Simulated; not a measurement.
**PH4 (quartet): one geometry, many settings**

What do other methods and options give for PH4 (quartet) at this geometry, and how long do they take?

Program: an electronic-structure code, Gaussian basis. Level of theory: the settings change from run to run. These are calculated values, not measurements.

22 further runs of the same task are left out: 9 that didn't finish, 13 set aside as unsound or not needed.

## Step 1: The system

The geometry is a PBE0/def2-TZVP stationary point (not a proven minimum) of the parent state, kept for this charge and spin.

5 atoms, charge 0, spin multiplicity 4.

Atoms are counted from 1 here; the program's logs count them from 0.

Bond lengths: P1–H2 1.519 Å, P1–H3 1.410 Å, P1–H4 1.410 Å, P1–H5 1.519 Å. Angles: H2–P1–H3 92.8°, H2–P1–H4 92.8°, H2–P1–H5 171.2°, H3–P1–H4 99.8°, H3–P1–H5 92.8°, H4–P1–H5 92.8°.

Geometry (Å):

```xyz
5

P     0.0456    0.0000    0.0000
H     0.1616    0.0000   -1.5147
H    -0.8626    1.0782    0.0000
H    -0.8626   -1.0782    0.0000
H     0.1616    0.0000    1.5147
```

## Step 2: MRCISD+Q(9,6)/6-31G*

in.yaml reads:

```yaml
crystal:
  periodic: [false, false, false]
  atoms:
    - {symbol: P, position_ang: [0.045627, 0.000000, 0.000000]}
    - {symbol: H, position_ang: [0.161577, 0.000000, -1.514668]}
    - {symbol: H, position_ang: [-0.862630, 1.078238, 0.000000]}
    - {symbol: H, position_ang: [-0.862630, -1.078238, 0.000000]}
    - {symbol: H, position_ang: [0.161577, 0.000000, 1.514668]}
basis:
  gaussian: {orbitals: "6-31G*"}
magnetization: {spin_polarized: false, initial_magnetization: 3}
correlation: {method: fic_mrcisd_q, electrons: outside_noble_gas, active_space: {window: {electrons: 9, orbitals: 6}}}
```

On the command line:

```
$ dft run in.yaml --threads 1 --pin off --events-out ev --progress --plain --max-ram 2393MiB
```

Standard output (excerpt; [...] marks lines left out):

```text
Functional definition: HF
  name "HF"
  cite "Fock, Z. Phys. 61, 126 (1930) doi:10.1007/BF01340294"
  parent pbe
[...]
293 factors; integrals over basis functions are off by at most 9.5e-4 eV
[...]
a density is far from that of the atoms, so the factors are made again for it
326 factors; integrals over basis functions are off by at most 1.8e-4 eV
[...]
mean field -9323.91073060 eV, -342.6473993757 hartree, gradient 3.5e-6 eV, S^2 3.750000; 5 other end points of the search recorded, 0 dependent functions left out
reference -9323.91073060 eV, -342.6473993757 hartree; 11, 8 occupied and 16, 19 virtual orbitals, 326 factors
state -9323.92980780 eV, -342.6481004499 hartree
contracted CI cycle   1: correlation 0.00000000 eV, 0.0000000000 hartree, residual 1.38e1 eV
contracted CI cycle   2: correlation -3.48835470 eV, -0.1281946706 hartree, residual 2.54e0 eV
contracted CI cycle   3: correlation -3.63286996 eV, -0.1335055086 hartree, residual 6.53e-1 eV
contracted CI cycle   4: correlation -3.64349969 eV, -0.1338961439 hartree, residual 1.76e-1 eV
contracted CI cycle   5: correlation -3.64430405 eV, -0.1339257036 hartree, residual 5.59e-2 eV
contracted CI cycle   6: correlation -3.64438804 eV, -0.1339287904 hartree, residual 1.73e-2 eV
contracted CI cycle   7: correlation -3.64439468 eV, -0.1339290342 hartree, residual 4.12e-3 eV
contracted CI cycle   8: correlation -3.64439504 eV, -0.1339290476 hartree, residual 1.02e-3 eV
contracted CI cycle   9: correlation -3.64439507 eV, -0.1339290485 hartree, residual 2.79e-4 eV
state -9323.92980780 eV, -342.6481004499 hartree; corrected -9327.91982141 eV, -342.7947307458 hartree
Total energy: -9327.91982141 eV, -342.7947307458 hartree
```

Run time: 0.78 s. Hardware: 1 thread of Arm Neoverse V1, shared host.

From the report: 6 determinants; active occupations 2.00, 2.00, 2.00, 1.00, 1.00, 1.00.

## Step 3: MP2 on UHF/cc-pVDZ

in.yaml: that of step 2 with these lines changed.

```diff
@@ -9,4 +9,5 @@
 basis:
-  gaussian: {orbitals: "6-31G*"}
-magnetization: {spin_polarized: false, initial_magnetization: 3}
-correlation: {method: fic_mrcisd_q, electrons: outside_noble_gas, active_space: {window: {electrons: 9, orbitals: 6}}}
+  gaussian: {orbitals: cc-pVDZ}
+magnetization: {spin_polarized: true, initial_magnetization: 3}
+correlation: {method: mp2, electrons: all}
+output: {forces: true}
```

Same command.

Standard output (excerpt; [...] marks lines left out):

```text
Functional definition: HF
  name "HF"
  cite "Fock, Z. Phys. 61, 126 (1930) doi:10.1007/BF01340294"
  parent pbe
[...]
364 factors; integrals over basis functions are off by at most 1.1e-3 eV
[...]
a density is far from that of the atoms, so the factors are made again for it
379 factors; integrals over basis functions are off by at most 1.1e-3 eV
[...]
mean field -9324.94011479 eV, -342.6852285473 hartree, gradient 2.1e-6 eV, S^2 3.798649; 5 other end points of the search recorded, 0 dependent functions left out
reference -9324.94011479 eV, -342.6852285473 hartree; 11, 8 occupied and 27, 30 virtual orbitals, 379 factors
second order -3.78675808 eV of doubles, -0.00000000 eV of singles
[...]
Total energy: -9328.72687288 eV, -342.8243893401 hartree
Atom 0 at     0.045627     0.000000     0.000000 Å, force     6.209136    -0.000000     0.000000 eV/Å
Atom 1 at     0.161577     0.000000    -1.514668 Å, force    -1.124056     0.000000    -0.853623 eV/Å
Atom 2 at    -0.862630     1.078238     0.000000 Å, force    -1.980512     2.061989     0.000000 eV/Å
Atom 3 at    -0.862630    -1.078238     0.000000 Å, force    -1.980512    -2.061989    -0.000000 eV/Å
Atom 4 at     0.161577     0.000000     1.514668 Å, force    -1.124056     0.000000     0.853623 eV/Å
Dipole moment:    -0.019778     0.000000     0.000000 e Å
```

Wall time 0.78 s (1 thread of Arm Neoverse V1, shared host).

From the report: ⟨S²⟩ of the determinant 3.799 (pure quartet: 3.75).

## Step 4: NEVPT2(3,7)/6-31G

in.yaml: that of step 3 with these lines changed.

```diff
@@ -9,5 +9,4 @@
 basis:
-  gaussian: {orbitals: cc-pVDZ}
-magnetization: {spin_polarized: true, initial_magnetization: 3}
-correlation: {method: mp2, electrons: all}
-output: {forces: true}
+  gaussian: {orbitals: 6-31G, point_charges: [{charge: 1.00, position_ang: [3.122, -0.757, -0.525]}]}
+magnetization: {spin_polarized: false, initial_magnetization: 3}
+correlation: {method: sc_nevpt2, electrons: valence, active_space: {window: {electrons: 3, orbitals: 7}}}
```

Same command.

Standard output (excerpt; [...] marks lines left out):

```text
Functional definition: HF
  name "HF"
  cite "Fock, Z. Phys. 61, 126 (1930) doi:10.1007/BF01340294"
  parent pbe
[...]
268 factors; integrals over basis functions are off by at most 2.5e-4 eV
[...]
a density is far from that of the atoms, so the factors are made again for it
295 factors; integrals over basis functions are off by at most 1.7e-5 eV
[...]
mean field -9322.15730839 eV, -342.5829622981 hartree, gradient 2.9e-6 eV, S^2 3.750000; 5 other end points of the search recorded, 0 dependent functions left out
reference -9322.15730839 eV, -342.5829622981 hartree; 11, 8 occupied and 10, 13 virtual orbitals, 295 factors
state -9322.18672155 eV, -342.5840432120 hartree
state -9322.18672155 eV, -342.5840432120 hartree; corrected -9323.99082256 eV, -342.6503427009 hartree
WARN: 1 active orbitals are nearly empty or full. The corrections depend on them more than the energy does, and are more stable in an active space without them
Total energy: -9323.99082256 eV, -342.6503427009 hartree
```

Run time: 0.84 s. Hardware: 1 thread of Arm Neoverse V1, shared host.

From the report: 35 determinants; active occupations 1.00, 1.00, 1.00, 0.00, 0.00, 0.00, 0.00. The report marks this result as in doubt.

## Step 5: HF/6-31G*

in.yaml: that of step 4 with these lines changed.

```diff
@@ -9,4 +9,6 @@
 basis:
-  gaussian: {orbitals: 6-31G, point_charges: [{charge: 1.00, position_ang: [3.122, -0.757, -0.525]}]}
+  gaussian: {orbitals: "6-31G*"}
 magnetization: {spin_polarized: false, initial_magnetization: 3}
-correlation: {method: sc_nevpt2, electrons: valence, active_space: {window: {electrons: 3, orbitals: 7}}}
+hamiltonian: {xc: hf}
+accuracy: high
+output: {forces: true, orbitals: {seedname: orbitals}}
```

The command is unchanged.

Standard output (excerpt; [...] marks lines left out):

```text
Functional definition: HF
  name "HF"
  cite "Fock, Z. Phys. 61, 126 (1930) doi:10.1007/BF01340294"
  parent pbe
[...]
527 factors; integrals over basis functions are off by at most 4.1e-9 eV
[...]
mean field -9323.91080193 eV, -342.6474019971 hartree, gradient 2.6e-8 eV, S^2 3.750000; 0 other end points of the search recorded, 0 dependent functions left out
[...]
reference -9323.91080193 eV, -342.6474019971 hartree; 11, 8 occupied and 16, 19 virtual orbitals, 527 factors
Total energy: -9323.91080193 eV, -342.6474019971 hartree
Atom 0 at     0.045627     0.000000     0.000000 Å, force     5.573635     0.000000     0.000000 eV/Å
Atom 1 at     0.161577     0.000000    -1.514668 Å, force    -1.295468    -0.000000    -0.549973 eV/Å
Atom 2 at    -0.862630     1.078238     0.000000 Å, force    -1.491350     1.527635    -0.000000 eV/Å
Atom 3 at    -0.862630    -1.078238     0.000000 Å, force    -1.491350    -1.527635    -0.000000 eV/Å
Atom 4 at     0.161577     0.000000     1.514668 Å, force    -1.295468    -0.000000     0.549973 eV/Å
Dipole moment:    -0.208703     0.000000    -0.000000 e Å
```

Wall time 0.42 s (1 thread of Arm Neoverse V1, shared host).

## Step 6: NEVPT2(3,4)/def2-mTZVP

in.yaml: that of step 5 with these lines changed.

```diff
@@ -9,6 +9,5 @@
 basis:
-  gaussian: {orbitals: "6-31G*"}
+  gaussian: {orbitals: def2-mTZVP}
 magnetization: {spin_polarized: false, initial_magnetization: 3}
-hamiltonian: {xc: hf}
+correlation: {method: sc_nevpt2, electrons: outside_noble_gas, active_space: {window: {electrons: 3, orbitals: 4}, states: [{multiplicity: 4, weights: [1, 1, 1, 1]}], root: 2}}
 accuracy: high
-output: {forces: true, orbitals: {seedname: orbitals}}
```

Same command.

Standard output (excerpt; [...] marks lines left out):

```text
Functional definition: HF
  name "HF"
  cite "Fock, Z. Phys. 61, 126 (1930) doi:10.1007/BF01340294"
  parent pbe
[...]
674 factors; integrals over basis functions are off by at most 5.5e-9 eV
[...]
mean field -9324.60288407 eV, -342.6728355466 hartree, gradient 7.9e-9 eV, S^2 3.750000; 9 other end points of the search recorded, 0 dependent functions left out
reference -9324.60288407 eV, -342.6728355466 hartree; 11, 8 occupied and 23, 26 virtual orbitals, 674 factors
state -9324.45645480 eV, -342.6674543704 hartree
state -9323.54214838 eV, -342.6338542290 hartree
state -9318.86698529 eV, -342.4620451543 hartree
state -9312.73879631 eV, -342.2368383634 hartree
state -9324.45645480 eV, -342.6674543704 hartree; corrected -9327.88761369 eV, -342.7935471338 hartree
state -9323.54214838 eV, -342.6338542290 hartree; corrected -9327.28724488 eV, -342.7714839870 hartree
state -9318.86698529 eV, -342.4620451543 hartree; corrected -9322.64737267 eV, -342.6009718284 hartree
state -9312.73879631 eV, -342.2368383634 hartree; corrected -9317.63646002 eV, -342.4168241849 hartree
Total energy: -9322.64737267 eV, -342.6009718284 hartree
```

It took 0.87 s on 1 thread of Arm Neoverse V1, shared host.

From the report: 3 determinants; active occupations (of the averaged states) 0.75, 0.75, 0.75, 0.75.

## Step 7: CCSD(T) on UHF/6-31G*

in.yaml reads:

```yaml
crystal:
  periodic: [false, false, false]
  atoms:
    - {symbol: P, position_ang: [0.045627, 0.000000, 0.000000]}
    - {symbol: H, position_ang: [0.161577, 0.000000, -1.514668]}
    - {symbol: H, position_ang: [-0.862630, 1.078238, 0.000000]}
    - {symbol: H, position_ang: [-0.862630, -1.078238, 0.000000]}
    - {symbol: H, position_ang: [0.161577, 0.000000, 1.514668]}
basis:
  gaussian: {orbitals: "6-31G*"}
magnetization: {spin_polarized: true, initial_magnetization: 3}
correlation: {method: ccsd_t, electrons: outside_noble_gas, diis_vectors: 1}
output: {forces: true}
```

Same command.

Standard output (excerpt; [...] marks lines left out):

```text
Functional definition: HF
  name "HF"
  cite "Fock, Z. Phys. 61, 126 (1930) doi:10.1007/BF01340294"
  parent pbe
[...]
293 factors; integrals over basis functions are off by at most 9.5e-4 eV
[...]
a density is far from that of the atoms, so the factors are made again for it
326 factors; integrals over basis functions are off by at most 1.8e-4 eV
[...]
mean field -9324.27680364 eV, -342.6608523120 hartree, gradient 3.6e-6 eV, S^2 3.796202; 8 other end points of the search recorded, 0 dependent functions left out
determinant -9324.27680364 eV, -342.6608523120 hartree, with singles and doubles -9327.78199706 eV, -342.7896657941 hartree
determinant -9322.49134565 eV, -342.5952379410 hartree, with singles and doubles -9326.08633497 eV, -342.7273513619 hartree
determinant -9321.87733839 eV, -342.5726735905 hartree, with singles and doubles -9325.42743284 eV, -342.7031371551 hartree
[...]
reference -9324.27680364 eV, -342.6608523120 hartree; 6, 3 occupied and 16, 19 virtual orbitals, 326 factors
second order -2.63066028 eV of doubles, -0.00000000 eV of singles
cycle   1  -3.50551252 eV  change   -3.2e-4 eV  update   1.0e-3
[...]
cycle  17  -3.50627200 eV  change   -4.7e-7 eV  update   2.0e-7
perturbative correction -0.09610971 eV, -0.0035319668 hartree
[...]
Total energy: -9327.87918536 eV, -342.7932373983 hartree
Atom 0 at     0.045627     0.000000     0.000000 Å, force     6.085126     0.000000    -0.000000 eV/Å
Atom 1 at     0.161577     0.000000    -1.514668 Å, force    -0.997178    -0.000000    -1.080049 eV/Å
Atom 2 at    -0.862630     1.078238     0.000000 Å, force    -2.045385     2.109761     0.000000 eV/Å
Atom 3 at    -0.862630    -1.078238     0.000000 Å, force    -2.045385    -2.109761     0.000000 eV/Å
Atom 4 at     0.161577     0.000000     1.514668 Å, force    -0.997178    -0.000000     1.080049 eV/Å
Dipole moment:    -0.198255    -0.000000     0.000000 e Å
```

Wall time 1.3 s (1 thread of Arm Neoverse V1, shared host).

From the report: ⟨S²⟩ of the determinant 3.796 (pure quartet: 3.75); correlation -3.6024 eV; T1 0.017; largest double amplitude 0.12.

## Step 8: BCCD on UHF/6-31G

in.yaml: that of step 7 with these lines changed.

```diff
@@ -9,5 +9,4 @@
 basis:
-  gaussian: {orbitals: "6-31G*"}
+  gaussian: {orbitals: 6-31G}
 magnetization: {spin_polarized: true, initial_magnetization: 3}
-correlation: {method: ccsd_t, electrons: outside_noble_gas, diis_vectors: 1}
-output: {forces: true}
+correlation: {method: bccd, electrons: valence}
```

Launched as before.

Standard output (excerpt; [...] marks lines left out):

```text
Functional definition: HF
  name "HF"
  cite "Fock, Z. Phys. 61, 126 (1930) doi:10.1007/BF01340294"
  parent pbe
[...]
268 factors; integrals over basis functions are off by at most 2.5e-4 eV
[...]
a density is far from that of the atoms, so the factors are made again for it
291 factors; integrals over basis functions are off by at most 1.8e-5 eV
[...]
mean field -9322.12818410 eV, -342.5818920001 hartree, gradient 1.3e-6 eV, S^2 3.796256; 12 other end points of the search recorded, 0 dependent functions left out
determinant -9322.12818410 eV, -342.5818920001 hartree, with singles and doubles -9324.51880308 eV, -342.6697456273 hartree
determinant -9322.12152877 eV, -342.5816474215 hartree, with singles and doubles -9324.55551341 eV, -342.6710947072 hartree
determinant -9320.43487139 eV, -342.5196639061 hartree, with singles and doubles -9323.32893180 eV, -342.6260186642 hartree
[...]
determinant -9319.51140649 eV, -342.4857271967 hartree, with singles and doubles -9321.82890489 eV, -342.5708936920 hartree
determinant -9318.81158658 eV, -342.4600092894 hartree, with singles and doubles -9320.97883146 eV, -342.5396540698 hartree
determinant -9322.12818410 eV, -342.5818920001 hartree, with singles and doubles -9324.54911289 eV, -342.6708594924 hartree
determinant -9322.12152877 eV, -342.5816474215 hartree, with singles and doubles -9324.56029346 eV, -342.6712703707 hartree
5 core orbitals not correlated: weight in the atoms' cores, before any rotation towards them, 1.000 or more for the frozen orbitals, at most 0.000 for the correlated occupied ones
reference -9322.12152877 eV, -342.5816474215 hartree; 6, 3 occupied and 10, 13 virtual orbitals, 291 factors
second order -1.58431824 eV of doubles, -0.00000000 eV of singles
cycle   1  -2.44064857 eV  change   -1.9e-3 eV  update   4.0e-3
[...]
cycle   8  -2.44033367 eV  change   -1.3e-6 eV  update   6.8e-6
Total energy: -9324.56186245 eV, -342.6713280299 hartree
```

Wall time 1.1 s (1 thread of Arm Neoverse V1, shared host).

From the report: ⟨S²⟩ of the determinant 3.799 (pure quartet: 3.75); correlation -2.4403 eV; largest double amplitude 0.19.

## Step 9: CASSCF(3,4)/6-31G

in.yaml: that of step 8 with these lines changed.

```diff
@@ -10,3 +10,3 @@
   gaussian: {orbitals: 6-31G}
-magnetization: {spin_polarized: true, initial_magnetization: 3}
-correlation: {method: bccd, electrons: valence}
+magnetization: {spin_polarized: false, initial_magnetization: 3}
+correlation: {active_space: {window: {electrons: 3, orbitals: 4}}}
```

Same command.

Standard output (excerpt; [...] marks lines left out):

```text
Functional definition: HF
  name "HF"
  cite "Fock, Z. Phys. 61, 126 (1930) doi:10.1007/BF01340294"
  parent pbe
[...]
268 factors; integrals over basis functions are off by at most 2.5e-4 eV
[...]
a density is far from that of the atoms, so the factors are made again for it
295 factors; integrals over basis functions are off by at most 1.7e-5 eV
[...]
mean field -9321.80104199 eV, -342.5698697496 hartree, gradient 2.5e-6 eV, S^2 3.750000; 6 other end points of the search recorded, 0 dependent functions left out
reference -9321.80104199 eV, -342.5698697496 hartree; 11, 8 occupied and 10, 13 virtual orbitals, 295 factors
state -9321.80104199 eV, -342.5698697496 hartree
Total energy: -9321.80104199 eV, -342.5698697496 hartree
```

Wall time 0.46 s (1 thread of Arm Neoverse V1, shared host).

From the report: 4 determinants; active occupations 1.00, 1.00, 1.00, 0.00. With so small a space the active step adds no correlation: the energy is the mean field's.

## Step 10: CCSD on ROHF/def2-mTZVP

in.yaml: that of step 9 with these lines changed.

```diff
@@ -9,4 +9,4 @@
 basis:
-  gaussian: {orbitals: 6-31G}
+  gaussian: {orbitals: def2-mTZVP}
 magnetization: {spin_polarized: false, initial_magnetization: 3}
-correlation: {active_space: {window: {electrons: 3, orbitals: 4}}}
+correlation: {method: ccsd, electrons: outside_noble_gas}
```

Same command.

Standard output (excerpt; [...] marks lines left out):

```text
Functional definition: HF
  name "HF"
  cite "Fock, Z. Phys. 61, 126 (1930) doi:10.1007/BF01340294"
  parent pbe
[...]
321 factors; integrals over basis functions are off by at most 8.0e-4 eV
[...]
mean field -9324.60279549 eV, -342.6728322915 hartree, gradient 1.6e-9 eV, S^2 3.750000; 15 other end points of the search recorded, 0 dependent functions left out
[...]
determinant -9324.60279549 eV, -342.6728322915 hartree, with singles and doubles -9328.61270177 eV, -342.8201936291 hartree
determinant -9323.60169474 eV, -342.6360425175 hartree, with singles and doubles -9328.05471812 eV, -342.7996881085 hartree
determinant -9322.76386867 eV, -342.6052529774 hartree, with singles and doubles -9327.03055376 eV, -342.7620507622 hartree
determinant -9322.54026547 eV, -342.5970357114 hartree, with singles and doubles -9326.30759189 eV, -342.7354824038 hartree
determinant -9322.07456815 eV, -342.5799216505 hartree, with singles and doubles -9326.10841190 eV, -342.7281626740 hartree
determinant -9321.81379582 eV, -342.5703384440 hartree, with singles and doubles -9325.83894056 eV, -342.7182597851 hartree
determinant -9321.79178770 eV, -342.5695296607 hartree, with singles and doubles -9325.85923027 eV, -342.7190054180 hartree
determinant -9321.17463705 eV, -342.5468497926 hartree, with singles and doubles -9324.94726157 eV, -342.6854911864 hartree
5 core orbitals not correlated: weight in the atoms' cores, before any rotation towards them, 1.000 or more for the frozen orbitals, at most 0.000 for the correlated occupied ones
reference -9324.60279549 eV, -342.6728322915 hartree; 6, 3 occupied and 23, 26 virtual orbitals, 321 factors
second order -2.96853920 eV of doubles, -0.18469133 eV of singles
cycle   1  -3.99289575 eV  change   -1.1e-1 eV  update   1.8e-2
[...]
cycle   9  -4.00920719 eV  change   -6.0e-6 eV  update   8.3e-6
Total energy: -9328.61200268 eV, -342.8201679383 hartree
```

It took 1.9 s on 1 thread of Arm Neoverse V1, shared host.

From the report: correlation -4.0092 eV; T1 0.025; largest double amplitude 0.13.

## Step 11: All runs side by side

Where basis and cores are those of an earlier FCI/6-31G run (-9324.6442 eV), and the state is the same kind, the miss against it is given. † marks a result that the program doubts.

```
                                                level         correlated  functions  energy (eV)  from FCI (meV)    time
                                 MRCISD+Q(9,6)/6-31G*  outside noble gas         27   -9327.9198                  0.78 s
                                   MP2 on UHF/cc-pVDZ                all         38   -9328.7269                  0.78 s
          NEVPT2(3,7)/6-31G (beside a point charge) †            valence         21   -9323.9908                  0.84 s
                                            HF/6-31G*                            27   -9323.9108                  0.42 s
NEVPT2(3,4)/def2-mTZVP (excited root 2 of an average)  outside noble gas         34   -9322.6474                  0.87 s
                                CCSD(T) on UHF/6-31G*  outside noble gas         27   -9327.8792                   1.3 s
                                    BCCD on UHF/6-31G            valence         21   -9324.5619            82.4   1.1 s
                                    CASSCF(3,4)/6-31G                            21   -9321.8010          2843.2  0.46 s
                              CCSD on ROHF/def2-mTZVP  outside noble gas         34   -9328.6120                   1.9 s
```

## Step 12: Summary of results

| quantity | value |
| --- | --- |
| runs | 9 |
| quickest | HF/6-31G*, 0.42 s |
| slowest | CCSD on ROHF/def2-mTZVP, 1.9 s |

In words: Total energies in different bases, with other cores or another treatment of relativity can't be set against each other. CCSD on ROHF/def2-mTZVP took 5 times as long as HF/6-31G*; the jobs differ in more than the method. Hartree-Fock, CASSCF and CASCI lack dynamic correlation by design.
